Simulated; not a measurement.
**BO+ (triplet): correlated methods under varied settings**

Aim: run BO+ (triplet) at one geometry under a spread of methods and options, and see what each costs and gives.

Program: an electronic-structure code, Gaussian basis. Level of theory: the settings change from run to run. These are calculated values, not measurements.

16 further runs of the same task are left out: 2 for a known fault of the program, 4 that didn't finish, 10 set aside as unsound or not needed.

### Step 1. What is computed

The geometry is a PBE0/def2-TZVP stationary point (not a proven minimum) of the parent state, kept for this charge and spin.

2 atoms, charge 1, spin multiplicity 3.

Atoms are counted from 1 here; the program's logs count them from 0.

Bond lengths: B1–O2 1.403 Å.

Coordinates:

| atom | x (Å) | y (Å) | z (Å) |
| --- | --- | --- | --- |
| B1 | 0.0000 | 0.0000 | 0.0000 |
| O2 | 0.0000 | 0.0000 | 1.4032 |

### Step 2. NEVPT4(SD)(8,5)/cc-pVDZ

in.yaml reads:

```yaml
crystal:
  periodic: [false, false, false]
  atoms:
    - {symbol: B, position_ang: [0.000000, 0.000000, 0.000000]}
    - {symbol: O, position_ang: [0.000000, 0.000000, 1.403204]}
basis:
  gaussian: {orbitals: cc-pVDZ}
total_charge: 1
magnetization: {spin_polarized: false, initial_magnetization: 2}
correlation: {method: fic_nevpt4_sd, electrons: valence, active_space: {window: {electrons: 8, orbitals: 5}, states: [{multiplicity: 3, weights: [1, 1]}]}}
```

Launch:

```bash
$ dft run in.yaml --threads 1 --pin off --events-out ev --progress --plain --max-ram 2393MiB
```

The program printed:

```text
Functional definition: HF
  name "HF"
  cite "Fock, Z. Phys. 61, 126 (1930) doi:10.1007/BF01340294"
  parent pbe
  exchange = exact_x
  correlation = 0
462 factors; integrals over basis functions are off by at most 1.6e-7 eV
mean field evaluation 1: about -2691.6778 eV, gradient 4.0e1 eV
mean field evaluation 2: about -2691.6788 eV, gradient 4.0e1 eV
mean field evaluation 4: about -2696.1110 eV, gradient 4.9e0 eV
mean field evaluation 8: about -2696.3252 eV, gradient 3.0e-1 eV
mean field evaluation 16: about -2696.3263 eV, gradient 2.3e-4 eV
mean field evaluation 32: about -2696.3251 eV, gradient 3.1e-1 eV
mean field -2696.32631290 eV, -99.0881643635 hartree, gradient 2.6e-6 eV, S^2 2.000000; 2 other end points of the search recorded, 0 dependent functions left out
reference -2696.32631290 eV, -99.0881643635 hartree; 7, 5 occupied and 21, 23 virtual orbitals, 462 factors
state -2696.29560928 eV, -99.0870360263 hartree
state -2696.29560928 eV, -99.0870360263 hartree
state -2696.29560928 eV, -99.0870360263 hartree; corrected -2701.57364904 eV, -99.2810004099 hartree
state -2696.29560928 eV, -99.0870360263 hartree; corrected -2701.57364904 eV, -99.2810004099 hartree
Total energy: -2701.57364904 eV, -99.2810004099 hartree
```

Wall time 0.54 s (1 thread of Arm Neoverse V1, shared host).

From the report: 6 determinants; active occupations (of the averaged states) 2.00, 2.00, 1.50, 1.50, 1.00.

### Step 3. MRCISD+Q(8,5)/STO-3G

in.yaml reads:

```yaml
crystal:
  periodic: [false, false, false]
  atoms:
    - {symbol: B, position_ang: [0.000000, 0.000000, 0.000000]}
    - {symbol: O, position_ang: [0.000000, 0.000000, 1.403204]}
basis:
  gaussian: {orbitals: STO-3G}
total_charge: 1
magnetization: {spin_polarized: false, initial_magnetization: 2}
correlation: {method: fic_mrcisd_q, electrons: outside_noble_gas, active_space: {window: {electrons: 8, orbitals: 5}}}
scf: {lower_state_search: light}
```

Same command.

The program printed (excerpt; [...] marks lines left out):

```text
Functional definition: HF
  name "HF"
  cite "Fock, Z. Phys. 61, 126 (1930) doi:10.1007/BF01340294"
  parent pbe
[...]
133 factors; integrals over basis functions are off by at most 5.0e-5 eV
[...]
mean field -2662.04538156 eV, -97.8283633730 hartree, gradient 3.3e-7 eV, S^2 2.000000; 4 other end points of the search recorded, 0 dependent functions left out
reference -2662.04538156 eV, -97.8283633730 hartree; 7, 5 occupied and 3, 5 virtual orbitals, 133 factors
state -2662.04538156 eV, -97.8283633730 hartree
contracted CI cycle   1: correlation 0.00000000 eV, 0.0000000000 hartree, residual 9.09e0 eV
contracted CI cycle   2: correlation -1.73763606 eV, -0.0638569474 hartree, residual 2.35e0 eV
contracted CI cycle   3: correlation -1.99555614 eV, -0.0733353353 hartree, residual 1.04e0 eV
contracted CI cycle   4: correlation -2.03048729 eV, -0.0746190317 hartree, residual 3.68e-1 eV
contracted CI cycle   5: correlation -2.03369948 eV, -0.0747370774 hartree, residual 8.33e-2 eV
contracted CI cycle   6: correlation -2.03393169 eV, -0.0747456109 hartree, residual 3.07e-2 eV
contracted CI cycle   7: correlation -2.03396688 eV, -0.0747469040 hartree, residual 1.40e-2 eV
contracted CI cycle   8: correlation -2.03397159 eV, -0.0747470772 hartree, residual 4.39e-3 eV
contracted CI cycle   9: correlation -2.03397218 eV, -0.0747470989 hartree, residual 1.30e-3 eV
contracted CI cycle  10: correlation -2.03397223 eV, -0.0747471006 hartree, residual 4.03e-4 eV
state -2662.04538156 eV, -97.8283633730 hartree; corrected -2664.25542440 eV, -97.9095809495 hartree
Total energy: -2664.25542440 eV, -97.9095809495 hartree
```

Wall time 0.33 s (1 thread of Arm Neoverse V1, shared host).

From the report: 6 determinants; active occupations 2.00, 2.00, 2.00, 1.00, 1.00.

### Step 4. CCSD(T) on UHF/cc-pVTZ

in.yaml reads:

```yaml
crystal:
  periodic: [false, false, false]
  atoms:
    - {symbol: B, position_ang: [0.000000, 0.000000, 0.000000]}
    - {symbol: O, position_ang: [0.000000, 0.000000, 1.403204]}
basis:
  gaussian: {orbitals: cc-pVTZ}
total_charge: 1
magnetization: {spin_polarized: true, initial_magnetization: 2}
correlation: {method: ccsd_t, electrons: valence}
scf: {lower_state_search: light}
output: {forces: true}
```

Launched as before.

The program printed (excerpt; [...] marks lines left out):

```text
Functional definition: HF
  name "HF"
  cite "Fock, Z. Phys. 61, 126 (1930) doi:10.1007/BF01340294"
  parent pbe
[...]
369 factors; integrals over basis functions are off by at most 8.3e-4 eV
[...]
mean field -2697.22460838 eV, -99.1211761135 hartree, gradient 5.6e-6 eV, S^2 2.007630; 3 other end points of the search recorded, 0 dependent functions left out
determinant -2697.22460838 eV, -99.1211761135 hartree, with singles and doubles -2703.71208911 eV, -99.3595866328 hartree
determinant -2694.32788118 eV, -99.0147233522 hartree, with singles and doubles -2701.03579987 eV, -99.2612348175 hartree
determinant -2694.02766844 eV, -99.0036907378 hartree, with singles and doubles -2700.29306395 eV, -99.2339397757 hartree
2 core orbitals not correlated: weight in the atoms' cores, before any rotation towards them, 1.000 or more for the frozen orbitals, at most 0.000 for the correlated occupied ones
reference -2697.22460838 eV, -99.1211761135 hartree; 5, 3 occupied and 53, 55 virtual orbitals, 369 factors
second order -6.05886843 eV of doubles, -0.00000000 eV of singles
cycle   1  -6.45250230 eV  change   -6.7e-1 eV  update   2.3e-2
[...]
cycle  13  -6.48746274 eV  change    2.5e-7 eV  update   7.3e-7
perturbative correction -0.27531352 eV, -0.0101175854 hartree
[...]
Total energy: -2703.98738465 eV, -99.3697035572 hartree
Atom 0 at     0.000000     0.000000     0.000000 Å, force     0.000000     0.000000     3.405694 eV/Å
Atom 1 at     0.000000     0.000000     1.403204 Å, force    -0.000000     0.000000    -3.405694 eV/Å
Dipole moment:    -0.000000    -0.000000    -0.731464 e Å
```

Run time: 6.5 s. Hardware: 1 thread of Arm Neoverse V1, shared host.

From the report: ⟨S²⟩ of the determinant 2.008 (pure triplet: 2.00); correlation -6.7628 eV; T1 0.028; largest double amplitude 0.05.

### Step 5. CASSCF(4,9)/6-31G

in.yaml reads:

```yaml
crystal:
  periodic: [false, false, false]
  atoms:
    - {symbol: B, position_ang: [0.000000, 0.000000, 0.000000]}
    - {symbol: O, position_ang: [0.000000, 0.000000, 1.403204]}
basis:
  gaussian: {orbitals: 6-31G}
total_charge: 1
magnetization: {spin_polarized: false, initial_magnetization: 2}
correlation: {active_space: {window: {electrons: 4, orbitals: 9}}}
```

Same command.

The program printed:

```text
Functional definition: HF
  name "HF"
  cite "Fock, Z. Phys. 61, 126 (1930) doi:10.1007/BF01340294"
  parent pbe
  exchange = exact_x
  correlation = 0
201 factors; integrals over basis functions are off by at most 1.3e-4 eV
mean field evaluation 1: about -2690.3145 eV, gradient 4.0e1 eV
mean field evaluation 2: about -2690.3255 eV, gradient 4.0e1 eV
mean field evaluation 4: about -2694.8518 eV, gradient 5.0e0 eV
mean field evaluation 8: about -2695.0920 eV, gradient 3.6e-1 eV
mean field evaluation 16: about -2694.9421 eV, gradient 5.1e0 eV
mean field evaluation 32: about -2692.3022 eV, gradient 1.6e-1 eV
mean field -2695.09316676 eV, -99.0428470787 hartree, gradient 1.7e-6 eV, S^2 2.000000; 4 other end points of the search recorded, 0 dependent functions left out
reference -2695.09316676 eV, -99.0428470787 hartree; 7, 5 occupied and 11, 13 virtual orbitals, 201 factors
state -2696.32206350 eV, -99.0880082008 hartree
Total energy: -2696.32206350 eV, -99.0880082008 hartree
```

Wall time 4.8 s (1 thread of Arm Neoverse V1, shared host).

From the report: 1,296 determinants; active occupations 1.96, 0.99, 0.99, 0.03, 0.02, 0.01, 0.00, 0.00, 0.00.

### Step 6. All runs side by side

Where basis and cores are those of an earlier UCCSDT(Q)/cc-pVTZ run (-2704.0331 eV), and the state is the same kind, the miss against it is given.

| level | correlated | functions | energy (eV) | from UCCSDT(Q) (meV) | time |
| --- | --- | --- | --- | --- | --- |
| NEVPT4(SD)(8,5)/cc-pVDZ (mean of several states) | valence | 28 | -2701.5736 |  | 0.54 s |
| MRCISD+Q(8,5)/STO-3G | outside noble gas | 10 | -2664.2554 |  | 0.33 s |
| CCSD(T) on UHF/cc-pVTZ | valence | 60 | -2703.9874 | 45.8 | 6.5 s |
| CASSCF(4,9)/6-31G |  | 18 | -2696.3221 |  | 4.8 s |

### Step 7. Summary of results

| quantity | value |
| --- | --- |
| runs | 4 |
| quickest | MRCISD+Q(8,5)/STO-3G, 0.33 s |
| slowest | CCSD(T) on UHF/cc-pVTZ, 6.5 s |

**Reading.** Total energies in different bases, with other cores or another treatment of relativity can't be set against each other. CCSD(T) on UHF/cc-pVTZ took 20 times as long as MRCISD+Q(8,5)/STO-3G; the jobs differ in more than the method.
